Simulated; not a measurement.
# How well does each level of theory give the direct gap at Γ of rock-salt ScN?

Reference value: 3.75 eV (measured, temperature not stated, not corrected to a static lattice, not to be confused with the smaller direct gap at X, measured near 2.15 eV; as tabulated in Mu et al. (2021), arXiv:2105.07323).

Q: What do BLYP, RPBE, rVV10, r²SCAN-D4, B3LYP (VWN-RPA form), HSE06, LC-ωPBE, r²SCANh, Hartree–Fock give, and how far is each from the reference?

A: 
| level (code) | value (eV) | cell (Å³/atom) | difference (eV) |
|---|---|---|---|
| BLYP | 2.40 | 11.40 | -1.35 |
| RPBE | 2.48 | 11.40 | -1.27 |
| rVV10 | 2.37 | 11.62 | -1.38 |
| r²SCAN-D4 | 2.83 | 11.27 | -0.92 |
| B3LYP (VWN-RPA form) | 4.00 | 11.40 | +0.25 |
| HSE06 | 3.74 | 11.40 | -0.01 |
| LC-ωPBE | 8.79 | 11.23 | +5.04 |
| r²SCANh | 3.56 | 11.40 | -0.19 |
| Hartree–Fock | 11.72 | 11.40 | +7.97 |

Density-functional gaps are differences of (generalised) Kohn–Sham levels of a static lattice; semilocal ones lie below quasiparticle gaps as a rule. Measured gaps hold zero-point and thermal shifts unless a correction is named.  Values are at the measured cell; rVV10 at the level's own relaxed cell; r²SCAN-D4 at the level's own relaxed cell; LC-ωPBE at the level's own equilibrium cell. Cutoffs and k meshes differ between the levels. The program's density-functional and Hartree–Fock values are scalar-relativistic unless marked +SOC, with PAW data made under PBE.

Differences are worked out from the printed values.

The program is a code for electronic structure.
